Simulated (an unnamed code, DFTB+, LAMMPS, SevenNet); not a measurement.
**Elastic constant C33 of α-quartz (SiO2): levels of theory against measurement**

Reference value: 105 GPa (measured, 298 K, not corrected to a static lattice, C14's sign depends on the axes; as tabulated in Xie et al. (2023), arXiv:2212.00284).

```
level (code)                                  value (GPa)  cell (Å³/atom)
--------------------------------------------  -----------  --------------
ionic model catlow1992 (shell model, LAMMPS)          116           12.02
ionic model pedone2006 (rigid ions, LAMMPS)           106           12.68
Vashishta SiO.1990.vashishta (LAMMPS)                 296           11.91
DFTB cp2k-nonscc-sid (DFTB+)                            ?           12.29
SevenNet-0 (SevenNet)                                93.0           13.37
PBEsol (unnamed code)                                      92.3           12.84
```

**Question.** What belongs in the gaps?

**Answer.** 
- DFTB cp2k-nonscc-sid (DFTB+), value (GPa): 71.3

Differences against the reference: ionic model catlow1992 +10.5 %, ionic model pedone2006 +1.0 %, Vashishta SiO.1990.vashishta +182 %, DFTB cp2k-nonscc-sid -32 %, SevenNet-0 -11.4 %, PBEsol -12.1 %.

Leaving aside ionic model catlow1992, ionic model pedone2006, Vashishta SiO.1990.vashishta, which can be fitted to such values or carry a doubt: Nearest, and alike: SevenNet-0 (-11.4 %), PBEsol (-12.1 %). Farthest off: DFTB cp2k-nonscc-sid (-32 %).

The measured value isn't corrected to a static lattice, so vibrations enter the comparison. A static lattice is as a rule stiffer than a warm one, by over a tenth in soft solids.  DFTB cp2k-nonscc-sid: this tight-binding set is not self-consistent in the charges. Each level is taken at its own relaxed cell. The unnamed code's density-functional and Hartree–Fock values are scalar-relativistic unless marked +SOC, with PAW data made under PBE.

Empirical potentials (Vashishta SiO.1990.vashishta, ionic model catlow1992, ionic model pedone2006) are fitted to chosen data, which need not cover the solid at hand: agreement can be built in, and what lay outside the fit can be far off. Machine-learned potentials (SevenNet-0) are trained on DFT data, which may include these solids.

Differences are worked out from the printed values.

The unnamed code is an electronic-structure program.
